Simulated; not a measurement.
# C2H4N2: one molecule under many settings

Aim: run C2H4N2 under a spread of inputs, and see what each costs and gives.

Computed with an electronic-structure code, Gaussian basis. Level: the settings change from run to run.

1 further run of the same task is left out (it didn't finish).

## Step 1: The molecule

An earlier PBE0-D4 in a triple-zeta def2 set relaxation fixed the geometry.

SMILES `NC#CN`, 8 atoms, charge 0, spin multiplicity 1.

Atoms are counted from 1 here; the program's logs count them from 0.

Bond lengths: N1–C2 1.342 Å, N1–H5 1.008 Å, N1–H6 1.008 Å, C2–C3 1.207 Å, C3–N4 1.342 Å, N4–H7 1.008 Å, N4–H8 1.008 Å. Angles: C2–N1–H5 116.6°, C2–N1–H6 116.7°, H5–N1–H6 112.9°, N1–C2–C3 177.3°, C2–C3–N4 177.3°, C3–N4–H7 116.5°, C3–N4–H8 116.7°, H7–N4–H8 112.9°.

## Step 2: SPW92/6-31G*

Options: high accuracy.

File in.yaml:

```yaml
crystal:
  periodic: [false, false, false]
  atoms:
    - {symbol: N, position_ang: [-0.388276, 1.867118, -0.356931]}
    - {symbol: C, position_ang: [-0.098009, 0.573243, -0.148197]}
    - {symbol: C, position_ang: [0.218242, -0.576699, 0.034818]}
    - {symbol: N, position_ang: [0.577600, -1.862389, 0.175698]}
    - {symbol: H, position_ang: [-0.775473, 2.102573, -1.257371]}
    - {symbol: H, position_ang: [-0.831392, 2.359958, 0.402347]}
    - {symbol: H, position_ang: [1.503899, -2.034455, 0.534225]}
    - {symbol: H, position_ang: [-0.114391, -2.486448, 0.559712]}
basis:
  gaussian: {orbitals: "6-31G*"}
hamiltonian: {xc: {name: SPW92}}
accuracy: high
output: {forces: true}
```

On the command line:

```
dft run in.yaml --threads 2 --pin off --events-out ev --progress --plain --max-ram 4352MiB
```

The program printed (excerpt; [...] marks lines left out):

```text
Functional definition: SPW92
  name "SPW92"
  cite "Dirac, Proc. Camb. Phil. Soc. 26, 376 (1930) doi:10.1017/S0305004100016108"
  cite "Slater, Phys. Rev. 81, 385 (1951) doi:10.1103/PhysRev.81.385"
  cite "Perdew & Wang, Phys. Rev. B 45, 13244 (1992) doi:10.1103/PhysRevB.45.13244"
[...]
1456 factors; integrals over basis functions are off by at most 4.8e-9 eV
[...]
mean field -5072.49418151 eV, -186.4107229104 hartree, gradient 4.9e-8 eV, S^2 0.000000; 0 other end points of the search recorded, 0 dependent functions left out
[...]
reference -5072.49418377 eV, -186.4107229934 hartree; 15, 15 occupied and 53, 53 virtual orbitals, 1456 factors
Total energy: -5072.49418377 eV, -186.4107229934 hartree
Atom 0 at    -0.388276     1.867118    -0.356931 Å, force     0.508630    -0.578157     0.118666 eV/Å
Atom 1 at    -0.098009     0.573243    -0.148197 Å, force    -0.447550     1.777442    -0.295046 eV/Å
Atom 2 at     0.218242    -0.576699     0.034818 Å, force     0.500400    -1.770924     0.243086 eV/Å
Atom 3 at     0.577600    -1.862389     0.175698 Å, force    -0.190791     0.614089    -0.439927 eV/Å
Atom 4 at    -0.775473     2.102573    -1.257371 Å, force    -0.260753     0.216986    -0.602718 eV/Å
Atom 5 at    -0.831392     2.359958     0.402347 Å, force    -0.299263     0.389820     0.489152 eV/Å
Atom 6 at     1.503899    -2.034455     0.534225 Å, force     0.626792    -0.174556     0.234389 eV/Å
Atom 7 at    -0.114391    -2.486448     0.559712 Å, force    -0.437464    -0.474701     0.252399 eV/Å
Dipole moment:    -0.212627    -0.024114     0.214600 e Å
```

It took 1.4 s on 2 threads of Arm Neoverse V2, shared host.

Largest force 1.857 eV/Å, dipole 1.46 D.

## Step 3: BLYP/cc-pVDZ

Set apart from the defaults: the search for lower states set to full.

in.yaml: that of step 2 with these lines changed.

```diff
@@ -12,5 +12,5 @@
 basis:
-  gaussian: {orbitals: "6-31G*"}
-hamiltonian: {xc: {name: SPW92}}
-accuracy: high
+  gaussian: {orbitals: cc-pVDZ}
+hamiltonian: {xc: {name: BLYP}}
+scf: {lower_state_search: full}
 output: {forces: true}
```

Same command.

The program printed (excerpt; [...] marks lines left out):

```text
Functional definition: BLYP
  name "BLYP"
  cite "Becke, Phys. Rev. A 38, 3098 (1988) doi:10.1103/PhysRevA.38.3098"
  cite "Lee, Yang & Parr, Phys. Rev. B 37, 785 (1988) doi:10.1103/PhysRevB.37.785"
[...]
988 factors; their error is unknown
[...]
mean field -5115.06592083 eV, -187.9752054744 hartree, gradient 2.5e-5 eV, S^2 0.000000; 0 other end points of the search recorded, 0 dependent functions left out
[...]
reference -5115.06622508 eV, -187.9752166553 hartree; 15, 15 occupied and 61, 61 virtual orbitals, 988 factors
Total energy: -5115.06622508 eV, -187.9752166553 hartree
Atom 0 at    -0.388276     1.867118    -0.356931 Å, force     0.562221     0.222811    -0.019782 eV/Å
Atom 1 at    -0.098009     0.573243    -0.148197 Å, force    -0.523055     1.677394    -0.269476 eV/Å
Atom 2 at     0.218242    -0.576699     0.034818 Å, force     0.463345    -1.683963     0.329500 eV/Å
Atom 3 at     0.577600    -1.862389     0.175698 Å, force     0.037959    -0.154334    -0.584621 eV/Å
Atom 4 at    -0.775473     2.102573    -1.257371 Å, force    -0.356025     0.239471    -0.643365 eV/Å
Atom 5 at    -0.831392     2.359958     0.402347 Å, force    -0.394447     0.417321     0.517260 eV/Å
Atom 6 at     1.503899    -2.034455     0.534225 Å, force     0.671012    -0.202871     0.326602 eV/Å
Atom 7 at    -0.114391    -2.486448     0.559712 Å, force    -0.461011    -0.515829     0.343882 eV/Å
Dipole moment:    -0.173420    -0.019633     0.175140 e Å
```

Wall time 0.8 s (2 threads of Arm Neoverse V2, shared host).

Largest force 1.778 eV/Å, dipole 1.19 D.

## Step 4: wPBEh/aug-cc-pVTZ

Options: multiplicity 3.

in.yaml: that of step 3 with these lines changed.

```diff
@@ -12,5 +12,5 @@
 basis:
-  gaussian: {orbitals: cc-pVDZ}
-hamiltonian: {xc: {name: BLYP}}
-scf: {lower_state_search: full}
+  gaussian: {orbitals: aug-cc-pVTZ}
+magnetization: {spin_polarized: true, initial_magnetization: 2}
+hamiltonian: {xc: {name: wPBEh}}
 output: {forces: true}
```

Launched as before.

The program printed (excerpt; [...] marks lines left out):

```text
Functional definition: wPBEh
  name "wPBEh"
  cite "Heyd, Scuseria & Ernzerhof, J. Chem. Phys. 118, 8207 (2003) doi:10.1063/1.1564060"
  cite "Krukau, Vydrov, Izmaylov & Scuseria, J. Chem. Phys. 125, 224106 (2006) doi:10.1063/1.2404663"
  cite "Heyd & Scuseria, J. Chem. Phys. 120, 7274 (2004) doi:10.1063/1.1668634"
  cite "Ernzerhof & Perdew, J. Chem. Phys. 109, 3313 (1998) doi:10.1063/1.476928"
  cite "Perdew, Burke & Ernzerhof, Phys. Rev. Lett. 77, 3865 (1996) doi:10.1103/PhysRevLett.77.3865"
  parent pbe
[...]
1060 factors; their error is unknown
115 factors; integrals over basis functions are off by at most 2.6e-6 eV
[...]
mean field -5108.62555157 eV, -187.7385262695 hartree, gradient 8.6e-6 eV, S^2 2.014850; 8 other end points of the search recorded, 0 dependent functions left out
[...]
reference -5108.62559927 eV, -187.7385280223 hartree; 16, 14 occupied and 260, 262 virtual orbitals, 1060 factors
Total energy: -5108.62559927 eV, -187.7385280223 hartree
Atom 0 at    -0.388276     1.867118    -0.356931 Å, force     0.160962    -3.629995     0.565727 eV/Å
Atom 1 at    -0.098009     0.573243    -0.148197 Å, force    -0.429757     4.648279    -0.638809 eV/Å
Atom 2 at     0.218242    -0.576699     0.034818 Å, force     0.636632    -3.291707     0.493222 eV/Å
Atom 3 at     0.577600    -1.862389     0.175698 Å, force    -0.366659     1.027868    -0.456295 eV/Å
Atom 4 at    -0.775473     2.102573    -1.257371 Å, force     0.006690     0.408684    -1.353018 eV/Å
Atom 5 at    -0.831392     2.359958     0.402347 Å, force    -0.104053     0.720858     1.134946 eV/Å
Atom 6 at     1.503899    -2.034455     0.534225 Å, force     0.339339     0.094516     0.120679 eV/Å
Atom 7 at    -0.114391    -2.486448     0.559712 Å, force    -0.243153     0.021496     0.133549 eV/Å
Dipole moment:     0.408070    -0.730643     0.160667 e Å
```

Wall time 54 s (2 threads of Arm Neoverse V2, shared host); peak memory 1.3 GiB.

Largest force 4.712 eV/Å, dipole 4.09 D, ⟨S²⟩ 2.015.

## Step 5: LC-wPBE/cc-pVTZ

Options: relativity set to scalar.

in.yaml: that of step 4 with these lines changed.

```diff
@@ -12,5 +12,4 @@
 basis:
-  gaussian: {orbitals: aug-cc-pVTZ}
-magnetization: {spin_polarized: true, initial_magnetization: 2}
-hamiltonian: {xc: {name: wPBEh}}
+  gaussian: {orbitals: cc-pVTZ}
+hamiltonian: {xc: {name: LC-wPBE}, pseudopotentials: {relativity: scalar}}
 output: {forces: true}
```

The command is unchanged.

The program printed (excerpt; [...] marks lines left out):

```text
Functional definition: LC-wPBE
  name "LC-wPBE"
  cite "Vydrov & Scuseria, J. Chem. Phys. 125, 234109 (2006) doi:10.1063/1.2409292"
  cite "Heyd & Scuseria, J. Chem. Phys. 120, 7274 (2004) doi:10.1063/1.1668634"
  cite "Ernzerhof & Perdew, J. Chem. Phys. 109, 3313 (1998) doi:10.1063/1.476928"
  cite "Perdew, Burke & Ernzerhof, Phys. Rev. Lett. 77, 3865 (1996) doi:10.1103/PhysRevLett.77.3865"
  parent pbe
[...]
918 factors; their error is unknown
274 factors; integrals over basis functions are off by at most 3.0e-5 eV
[...]
mean field -5117.56862883 eV, -188.0671782969 hartree, gradient 7.2e-5 eV, S^2 0.000000; 0 other end points of the search recorded, 0 dependent functions left out
[...]
reference -5117.56862884 eV, -188.0671782971 hartree; 15, 15 occupied and 161, 161 virtual orbitals, 918 factors
Total energy: -5117.56862884 eV, -188.0671782971 hartree
Relativity: scalar
Atom 0 at    -0.388276     1.867118    -0.356931 Å, force    -0.206012     0.334935    -0.054358 eV/Å
Atom 1 at    -0.098009     0.573243    -0.148197 Å, force     0.315144    -1.006050     0.177774 eV/Å
Atom 2 at     0.218242    -0.576699     0.034818 Å, force    -0.293912     1.009005    -0.197803 eV/Å
Atom 3 at     0.577600    -1.862389     0.175698 Å, force     0.094389    -0.347827     0.166509 eV/Å
Atom 4 at    -0.775473     2.102573    -1.257371 Å, force     0.061855    -0.044984     0.080563 eV/Å
Atom 5 at    -0.831392     2.359958     0.402347 Å, force     0.065820    -0.063226    -0.057307 eV/Å
Atom 6 at     1.503899    -2.034455     0.534225 Å, force    -0.085990     0.041490    -0.056756 eV/Å
Atom 7 at    -0.114391    -2.486448     0.559712 Å, force     0.048706     0.076656    -0.058623 eV/Å
Dipole moment:    -0.184980    -0.020958     0.186776 e Å
```

Wall time 1.9 s (2 threads of Arm Neoverse V2, shared host).

Largest force 1.069 eV/Å, dipole 1.27 D.

## Step 6: HF/x2c-TZVPPall

Options: finite nuclei, high accuracy.

in.yaml: that of step 5 with these lines changed.

```diff
@@ -12,4 +12,4 @@
 basis:
-  gaussian: {orbitals: cc-pVTZ}
-hamiltonian: {xc: {name: LC-wPBE}, pseudopotentials: {relativity: scalar}}
-output: {forces: true}
+  gaussian: {orbitals: x2c-TZVPPall, nuclear_model: gaussian}
+hamiltonian: {xc: {name: HF}}
+accuracy: high
```

The command is unchanged.

The program printed:

```text
Functional definition: HF
  name "HF"
  cite "Fock, Z. Phys. 61, 126 (1930) doi:10.1007/BF01340294"
  parent pbe
  exchange = exact_x
  correlation = 0
3080 factors; integrals over basis functions are off by at most 3.3e-8 eV
mean field evaluation 1: about -5086.8898 eV, gradient 3.4e1 eV
mean field evaluation 2: about -5086.8966 eV, gradient 3.4e1 eV
mean field evaluation 4: about -5089.7311 eV, gradient 3.1e0 eV
mean field evaluation 8: about -5089.7664 eV, gradient 1.6e-1 eV
mean field -5089.76684446 eV, -187.0454815660 hartree, gradient 2.6e-8 eV, S^2 0.000000; 0 other end points of the search recorded, 0 dependent functions left out
reference -5089.76684446 eV, -187.0454815660 hartree; 15, 15 occupied and 165, 165 virtual orbitals, 3080 factors
Total energy: -5089.76684446 eV, -187.0454815660 hartree
Relativity: scalar
```

Run time: 4.9 s. Hardware: 2 threads of Arm Neoverse V2, shared host; peak memory 0.69 GiB.

## Step 7: revPBE/6-31G*

This run has multiplicity 3, atoms shaken by 0.15 Å, D4 dispersion, relativity set to scalar.

File in.yaml:

```yaml
crystal:
  periodic: [false, false, false]
  atoms:
    - {symbol: N, position_ang: [-0.447430, 1.893159, -0.311966]}
    - {symbol: C, position_ang: [-0.402497, 0.752580, 0.106532]}
    - {symbol: C, position_ang: [0.372637, -0.468255, 0.077829]}
    - {symbol: N, position_ang: [0.655820, -1.757246, 0.131923]}
    - {symbol: H, position_ang: [-0.704145, 1.900523, -1.392563]}
    - {symbol: H, position_ang: [-1.048865, 2.465845, 0.176628]}
    - {symbol: H, position_ang: [1.468278, -2.103638, 0.508153]}
    - {symbol: H, position_ang: [-0.058465, -2.596712, 0.433608]}
basis:
  gaussian: {orbitals: "6-31G*"}
magnetization: {spin_polarized: true, initial_magnetization: 2}
hamiltonian: {xc: {name: revPBE}, dispersion: d4, pseudopotentials: {relativity: scalar}}
output: {forces: true}
```

Launched as before.

The program printed (excerpt; [...] marks lines left out):

```text
Functional definition: revPBE
  name "revPBE"
  cite "Zhang & Yang, Phys. Rev. Lett. 80, 890 (1998) doi:10.1103/PhysRevLett.80.890"
  cite "Perdew, Burke & Ernzerhof, Phys. Rev. Lett. 77, 3865 (1996) doi:10.1103/PhysRevLett.77.3865"
[...]
862 factors; their error is unknown
[...]
mean field -5112.05181694 eV, -187.8644391993 hartree, gradient 9.7e-6 eV, S^2 2.009276; 6 other end points of the search recorded, 0 dependent functions left out
[...]
reference -5112.05185038 eV, -187.8644404283 hartree; 16, 14 occupied and 52, 54 virtual orbitals, 862 factors
Total energy: -5112.41735295 eV, -187.8778724001 hartree
Relativity: scalar
Atom 0 at    -0.447430     1.893159    -0.311966 Å, force     1.400386     6.581263    -7.626307 eV/Å
Atom 1 at    -0.402497     0.752580     0.106532 Å, force     0.600137   -14.368050     5.659224 eV/Å
Atom 2 at     0.372637    -0.468255     0.077829 Å, force    -0.323880     4.838960    -1.097499 eV/Å
Atom 3 at     0.655820    -1.757246     0.131923 Å, force    -3.871587    -1.338565    -0.853407 eV/Å
Atom 4 at    -0.704145     1.900523    -1.392563 Å, force     0.952834     0.987381     1.697126 eV/Å
Atom 5 at    -1.048865     2.465845     0.176628 Å, force    -1.994485     2.255002     1.245703 eV/Å
Atom 6 at     1.468278    -2.103638     0.508153 Å, force     3.206029    -0.337566     0.947892 eV/Å
Atom 7 at    -0.058465    -2.596712     0.433608 Å, force     0.030566     1.381575     0.027269 eV/Å
Dipole moment:    -0.040993     0.078352    -0.054010 e Å
```

It took 4.2 s on 2 threads of Arm Neoverse V2, shared host.

Largest force 15.454 eV/Å, dipole 0.50 D, ⟨S²⟩ 2.009.

## Step 8: B3LYP/aug-pcseg-2

Options: D3(BJ) dispersion.

File in.yaml:

```yaml
crystal:
  periodic: [false, false, false]
  atoms:
    - {symbol: N, position_ang: [-0.388276, 1.867118, -0.356931]}
    - {symbol: C, position_ang: [-0.098009, 0.573243, -0.148197]}
    - {symbol: C, position_ang: [0.218242, -0.576699, 0.034818]}
    - {symbol: N, position_ang: [0.577600, -1.862389, 0.175698]}
    - {symbol: H, position_ang: [-0.775473, 2.102573, -1.257371]}
    - {symbol: H, position_ang: [-0.831392, 2.359958, 0.402347]}
    - {symbol: H, position_ang: [1.503899, -2.034455, 0.534225]}
    - {symbol: H, position_ang: [-0.114391, -2.486448, 0.559712]}
basis:
  gaussian: {orbitals: aug-pcseg-2}
hamiltonian: {xc: {name: B3LYP}, dispersion: d3bj}
```

Same command.

The program printed:

```text
Functional definition: B3LYP
  name "B3LYP"
  cite "Stephens, Devlin, Chabalowski & Frisch, J. Phys. Chem. 98, 11623 (1994) doi:10.1021/j100096a001"
  cite "Becke, Phys. Rev. A 38, 3098 (1988) doi:10.1103/PhysRevA.38.3098"
  cite "Lee, Yang & Parr, Phys. Rev. B 37, 785 (1988) doi:10.1103/PhysRevB.37.785"
  cite "Vosko, Wilk & Nusair, Can. J. Phys. 58, 1200 (1980) doi:10.1139/p80-159"
  parameter a0 = 0.2
  parameter ax = 0.72
  parameter ac = 0.81
  exchange = (1 - a0 - ax)*slater_x + ax*b88_x + a0*exact_x
  correlation = (1 - ac)*vwn_rpa_c + ac*lyp_c
1016 factors; their error is unknown
mean field evaluation 1: about -5107.9181 eV, gradient 7.4e1 eV
mean field evaluation 2: about -5098.7952 eV, gradient 9.5e1 eV
mean field evaluation 4: about -5119.1767 eV, gradient 4.0e0 eV
mean field evaluation 8: about -5119.2050 eV, gradient 3.2e-2 eV
mean field -5119.20496607 eV, -188.1273125812 hartree, gradient 4.5e-5 eV, S^2 0.000000; 0 other end points of the search recorded, 0 dependent functions left out
reference -5119.20526544 eV, -188.1273235829 hartree; 15, 15 occupied and 261, 261 virtual orbitals, 1016 factors
Total energy: -5119.39947885 eV, -188.1344607940 hartree
```

Run time: 4 s. Hardware: 2 threads of Arm Neoverse V2, shared host; peak memory 0.62 GiB.

## Step 9: rPW86-PBE/aug-cc-pVDZ

Set apart from the defaults: D3(BJ) dispersion.

in.yaml: that of step 8 with these lines changed.

```diff
@@ -12,3 +12,4 @@
 basis:
-  gaussian: {orbitals: aug-pcseg-2}
-hamiltonian: {xc: {name: B3LYP}, dispersion: d3bj}
+  gaussian: {orbitals: aug-cc-pVDZ}
+hamiltonian: {xc: {name: rPW86-PBE}, dispersion: d3bj}
+output: {forces: true}
```

Launched as before.

The program printed (excerpt; [...] marks lines left out):

```text
Functional definition: rPW86-PBE
  name "rPW86-PBE"
  cite "Murray, Lee & Langreth, J. Chem. Theory Comput. 5, 2754 (2009) doi:10.1021/ct900365q"
  cite "Perdew, Burke & Ernzerhof, Phys. Rev. Lett. 77, 3865 (1996) doi:10.1103/PhysRevLett.77.3865"
  parent pbe
[...]
1176 factors; their error is unknown
[...]
mean field -5128.56996812 eV, -188.4714700590 hartree, gradient 6.7e-6 eV, S^2 0.000000; 0 other end points of the search recorded, 0 dependent functions left out
[...]
reference -5128.57014407 eV, -188.4714765249 hartree; 15, 15 occupied and 113, 113 virtual orbitals, 1176 factors
Total energy: -5128.68449295 eV, -188.4756787688 hartree
Atom 0 at    -0.388276     1.867118    -0.356931 Å, force     0.237240     0.300597    -0.041426 eV/Å
Atom 1 at    -0.098009     0.573243    -0.148197 Å, force    -0.429878     1.362817    -0.239977 eV/Å
Atom 2 at     0.218242    -0.576699     0.034818 Å, force     0.397218    -1.366308     0.272858 eV/Å
Atom 3 at     0.577600    -1.862389     0.175698 Å, force     0.072454    -0.265298    -0.270388 eV/Å
Atom 4 at    -0.775473     2.102573    -1.257371 Å, force    -0.199406     0.183164    -0.418486 eV/Å
Atom 5 at    -0.831392     2.359958     0.402347 Å, force    -0.224599     0.296774     0.331332 eV/Å
Atom 6 at     1.503899    -2.034455     0.534225 Å, force     0.439280    -0.155559     0.177259 eV/Å
Atom 7 at    -0.114391    -2.486448     0.559712 Å, force    -0.292308    -0.356188     0.188828 eV/Å
Dipole moment:    -0.171922    -0.019469     0.173639 e Å
```

It took 3.8 s on 2 threads of Arm Neoverse V2, shared host.

Largest force 1.449 eV/Å, dipole 1.18 D.

## Step 10: RPBE/aug-cc-pVDZ

Set apart from the defaults: charge +1, multiplicity 2, a grid of angular degree 23, D4 dispersion.

in.yaml: that of step 9 with these lines changed.

```diff
@@ -12,4 +12,5 @@
 basis:
-  gaussian: {orbitals: aug-cc-pVDZ}
-hamiltonian: {xc: {name: rPW86-PBE}, dispersion: d3bj}
-output: {forces: true}
+  gaussian: {orbitals: aug-cc-pVDZ, final_grid: {core_spheres: 8, valence_spheres: 7, degree: 23}}
+total_charge: 1
+magnetization: {spin_polarized: true, initial_magnetization: 1}
+hamiltonian: {xc: {name: RPBE}, dispersion: d4}
```

Same command.

The program printed:

```text
Functional definition: RPBE
  name "RPBE"
  cite "Hammer, Hansen & Nørskov, Phys. Rev. B 59, 7413 (1999) doi:10.1103/PhysRevB.59.7413"
  cite "Perdew, Burke & Ernzerhof, Phys. Rev. Lett. 77, 3865 (1996) doi:10.1103/PhysRevLett.77.3865"
  parameter kappa = 0.804
  parameter beta = 0.06672455060314922
  exchange = rpbe_x(kappa = kappa, mu = beta*pi^2/3)
  correlation = pbe_c(beta = beta)
1176 factors; their error is unknown
mean field evaluation 1: about -5094.2555 eV, gradient 6.0e1 eV
mean field evaluation 2: about -5079.1629 eV, gradient 8.1e1 eV
mean field evaluation 4: about -5108.4222 eV, gradient 1.7e1 eV
mean field evaluation 8: about -5109.8779 eV, gradient 2.5e-1 eV
mean field evaluation 16: about -5109.8408 eV, gradient 1.1e-2 eV
mean field evaluation 32: about -5109.6569 eV, gradient 4.4e0 eV
mean field -5109.84077868 eV, -187.7831850422 hartree, gradient 1.2e-5 eV, S^2 0.752261; 3 other end points of the search recorded, 0 dependent functions left out
reference -5109.84083926 eV, -187.7831872682 hartree; 15, 14 occupied and 113, 114 virtual orbitals, 1176 factors
Total energy: -5110.20540990 eV, -187.7965849922 hartree
```

It took 4 s on 2 threads of Arm Neoverse V2, shared host.

⟨S²⟩ 0.752.

## Step 11: All runs side by side

| level | charge | multiplicity | geometry | functions | energy (eV) | time |
| --- | --- | --- | --- | --- | --- | --- |
| SPW92/6-31G* | 0 | 1 | relaxed | 68 | -5072.494 | 1.4 s |
| BLYP/cc-pVDZ | 0 | 1 | relaxed | 76 | -5115.066 | 0.8 s |
| wPBEh/aug-cc-pVTZ | 0 | 3 | relaxed | 276 | -5108.626 | 54 s |
| LC-wPBE/cc-pVTZ | 0 | 1 | relaxed | 176 | -5117.569 | 1.9 s |
| HF/x2c-TZVPPall | 0 | 1 | relaxed | 180 | -5089.767 | 4.9 s |
| revPBE/6-31G* | 0 | 3 | shaken | 68 | -5112.417 | 4.2 s |
| B3LYP/aug-pcseg-2 | 0 | 1 | relaxed | 276 | -5119.399 | 4 s |
| rPW86-PBE/aug-cc-pVDZ | 0 | 1 | relaxed | 128 | -5128.684 | 3.8 s |
| RPBE/aug-cc-pVDZ | 1 | 2 | relaxed | 128 | -5110.205 | 4 s |

## Step 12: Outcome

| quantity | value |
| --- | --- |
| runs | 9 |
| quickest | BLYP/cc-pVDZ, 0.8 s |
| slowest | wPBEh/aug-cc-pVTZ, 54 s |
| spread of total energies, same state and geometry | 56.2 eV |
| dipole, same state and geometry | 1.18 to 1.46 D |

**Reading.** Run time spans a factor of 67, from BLYP/cc-pVDZ to wPBEh/aug-cc-pVTZ. The jobs differ in tasks and options as well as level. The totals spread over 56 eV; they can't be compared across methods or bases. At the PBE0-D4/def2-TZVP geometry and in the same state, runs without warnings or point charges leave forces up to 1.86 eV/Å (SPW92/6-31G*). At that geometry and state the dipole changes by 24 % between the lowest and highest value.
